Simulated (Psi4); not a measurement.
# S2O (Disulfur monoxide): PBE0/def2-TZVP

What is the energy change on altering one bond length of S2O (Disulfur monoxide) at PBE0/def2-TZVP? 

The calculation is run with Psi4 1.11.

**What was measured.**

NIST CCCBDB quotes, for the gas: dipole moment 1.47 D.

The results are compared with them further down.

## (1) The molecule

The species is S2O (3 atoms), meant as a singlet with charge 0. As SMILES, `O=S=S`. Geometry: relaxed at PBE0-D4/def2-TZVP.

Bond lengths: O1–S2 1.453 Å, S2–S3 1.880 Å. Angles: O1–S2–S3 117.8°.

## (2) Energy and forces at PBE0/def2-TZVP

os2.py

```python
import psi4

psi4.set_memory('1600 MB')
psi4.set_num_threads(1)
psi4.core.set_output_file('output.dat', False)

molecule = psi4.geometry("""
0 1
O      0.451630     1.204020     0.493170
S      0.529120    -0.205510     0.148940
S     -0.980740    -0.998510    -0.642110
symmetry c1
""")

psi4.set_options({
    'basis': 'def2-TZVP',
    'puream': True,
    'e_convergence': 1e-09,
    'd_convergence': 1e-08,
    'scf_type': 'pk',
    'dft_radial_points': 99,
    'dft_spherical_points': 590,
})

e_tot, wfn = psi4.gradient("pbe0", return_wfn=True)
psi4.oeprop(wfn, "MULLIKEN_CHARGES", "MAYER_INDICES", "QUADRUPOLE", title="PBE0")
print('gradient / Eh bohr^-1')
print(e_tot.np.round(6))
print(f'energy = {wfn.energy():.10f} Eh')
```

Run with:

```sh
$ python os2.py
```

output.dat:

```text
[...]
  Running in c1 symmetry.
[...]
  Nuclear repulsion =  142.341724241183556
[...]
  Multiplicity = 1
[...]
  Nalpha       = 20
  Nbeta        = 20
[...]
    Number of basis functions: 105
[...]
   @RKS iter   1:  -871.13282785887952    9.69675e-02   6.73653e-03 DIIS/ADIIS
[...]
   @RKS iter  12:  -871.28952763623852   -2.86491e-11   7.43793e-09 DIIS
[...]
    Orbital Energies [Eh]
    ---------------------
    Doubly Occupied:
       1A    -89.175883     2A    -89.057112     3A    -19.253501
       4A     -8.140290     5A     -8.037089     6A     -6.076230
       7A     -6.074959     8A     -6.070559     9A     -5.972010
      10A     -5.971419    11A     -5.965206    12A     -1.122142
      13A     -0.845549    14A     -0.625162    15A     -0.481752
      16A     -0.474033    17A     -0.473904    18A     -0.330697
      19A     -0.325668    20A     -0.298544
[...]
  @RKS Final Energy:  -871.28952763623852
   => Energetics <=
    Nuclear Repulsion Energy =            142.3417242411835559
    One-Electron Energy =               -1485.8129685696919751
    Two-Electron Energy =                 517.2455564359444224
    DFT Exchange-Correlation Energy =     -45.0638397436745564
    Empirical Dispersion Energy =           0.0000000000000000
    VV10 Nonlocal Energy =                  0.0000000000000000
    Total Energy =                       -871.2895276362385175
[...]
  -Total Gradient:
     Atom            X                  Y                   Z
    ------   -----------------  -----------------  -----------------
       1       -0.000049922468    -0.000080684389    -0.000000000000
       2       -0.000007652033     0.000002681621     0.000000000000
       3        0.000049363505     0.000057715355     0.000000000000
[...]
 Multipole Moments:
 ------------------------------------------------------------------------------------
     Multipole            Electronic (a.u.)      Nuclear  (a.u.)        Total (a.u.)
 ------------------------------------------------------------------------------------
 L = 1.  Multiply by 2.5417464519 to convert [e a0] to [Debye]
 Dipole X            :          0.1240603           -0.0060304            0.1180299
 Dipole Y            :         -0.5602244           -0.0124971           -0.5727214
 Dipole Z            :         -0.0000000            0.0000000           -0.0000000
 Magnitude           :                                                    0.5847571
 L = 2.  Multiply by 1.3450342976 to convert [e a0^2] to [Debye ang]
 Quadrupole XX       :       -122.2722520          100.3247424          -21.9475095
 Quadrupole XY       :        -78.1234539           77.6962495           -0.4272044
[...]
  Mulliken Charges: (a.u.)
   Center  Symbol    Alpha    Beta     Spin     Total
       1     O     4.16752  4.16752  0.00000 -0.33505
       2     S     7.77329  7.77329  0.00000  0.45343
       3     S     8.05919  8.05919  0.00000 -0.11838
   Total alpha = 20.00000, Total beta = 20.00000, Total charge = -0.00000
  Mayer Bond Indices:
[...]
```

On the terminal:

```text
gradient / Eh bohr^-1
[[-5.0e-05 -8.1e-05 -0.0e+00]
 [-8.0e-06  3.0e-06  0.0e+00]
 [ 4.9e-05  5.8e-05  0.0e+00]]
energy = -871.2895276362 Eh
```

It took 13 s on 1 thread of Intel Xeon 6975P-C (Granite Rapids), shared host; peak memory 0.65 GiB.

## (3) The distorted shape, same level

job.inp

```
memory 1.6 GB

molecule {
  0 1
  O      0.412887     1.908753     0.665277
  S      0.529120    -0.205510     0.148940
  S     -0.980740    -0.998510    -0.642110
  units angstrom
  symmetry c1
  no_reorient
  no_com
}

set reference rks
set puream true
set e_convergence 1e-09
set d_convergence 1e-08
set scf_type pk
set dft_radial_points 99
set dft_spherical_points 590

e_tot = gradient("pbe0/def2-TZVP")
```

Run with:

```sh
$ psi4 -n 1 job.inp job.out
```

job.out:

```text
[...]
  Running in c1 symmetry.
[...]
  Nuclear repulsion =  122.606837766228395
[...]
  Multiplicity = 1
[...]
  Nalpha       = 20
  Nbeta        = 20
[...]
    Number of basis functions: 105
[...]
   @RKS iter   1:  -870.50911651246781    4.74502e-02   1.02692e-02 ADIIS/DIIS
[...]
   @RKS iter  19:  -871.12841663914173   -3.06954e-12   4.65514e-09 DIIS
[...]
    Orbital Energies [Eh]
    ---------------------
    Doubly Occupied:
       1A    -89.178430     2A    -89.111208     3A    -19.244265
       4A     -8.144844     5A     -8.088209     6A     -6.079010
       7A     -6.078965     8A     -6.076189     9A     -6.023168
      10A     -6.022436    11A     -6.016823    12A     -0.920670
      13A     -0.880546    14A     -0.665852    15A     -0.453323
      16A     -0.423330    17A     -0.420329    18A     -0.302781
      19A     -0.293729    20A     -0.290153
[...]
  @RKS Final Energy:  -871.12841663914173
   => Energetics <=
    Nuclear Repulsion Energy =            122.6068377662283950
    One-Electron Energy =               -1446.2744152684663277
    Two-Electron Energy =                 497.3945904488376755
    DFT Exchange-Correlation Energy =     -44.8554295857414687
    Empirical Dispersion Energy =           0.0000000000000000
    VV10 Nonlocal Energy =                  0.0000000000000000
    Total Energy =                       -871.1284166391417330
[...]
 Multipole Moments:
 ------------------------------------------------------------------------------------
     Multipole            Electronic (a.u.)      Nuclear  (a.u.)        Total (a.u.)
 ------------------------------------------------------------------------------------
 L = 1.  Multiply by 2.5417464519 to convert [e a0] to [Debye]
 Dipole X            :          7.2389542           -7.4130630           -0.1741088
 Dipole Y            :          6.0550005           -7.5481255           -1.4931250
 Dipole Z            :          4.3906036           -4.8537691           -0.4631655
 Magnitude           :                                                    1.5729775
[...]
  -Total Gradient:
     Atom            X                  Y                   Z
    ------   -----------------  -----------------  -----------------
       1       -0.003058716812     0.108690806294     0.027665642168
       2        0.014993377633    -0.098364155125    -0.020335877197
       3       -0.011927283856    -0.010339239353    -0.007330268501
[...]
```

It took 14 s on 1 thread of Intel Xeon 6975P-C (Granite Rapids), shared host; peak memory 0.64 GiB.

## (4) Summary of results

At PBE0/def2-TZVP:

| quantity | value |
| --- | --- |
| first shape: total energy | -871.28953 Eh |
| first shape: dipole moment | 1.49 D |
| first shape: HOMO energy | -8.12 eV |
| first shape: LUMO energy | -3.92 eV |
| first shape: HOMO–LUMO gap | 4.20 eV |
| first shape: largest force on an atom | 0.005 eV/Å |
| distorted shape: total energy | -871.12842 Eh |
| distorted shape: dipole moment | 4.00 D |
| distorted shape: HOMO energy | -7.90 eV |
| distorted shape: LUMO energy | -5.44 eV |
| distorted shape: HOMO–LUMO gap | 2.46 eV |
| distorted shape: largest force on an atom | 5.769 eV/Å |
| energy change with the O1–S2 bond stretched from 1.453 to 2.180 Å | 4.384 eV |

What this shows: With the O1–S2 bond stretched from 1.453 to 2.180 Å the energy rises by 4.38 eV (101 kcal/mol). A restricted reference can't describe the breaking bond well at this length. Mulliken charges (first shape) run from -0.34 on O1 to +0.45 on S2. Experiment gives 1.47 D for the dipole moment (NIST CCCBDB), so the computed value is 0.02 D (1.1 %) too high.
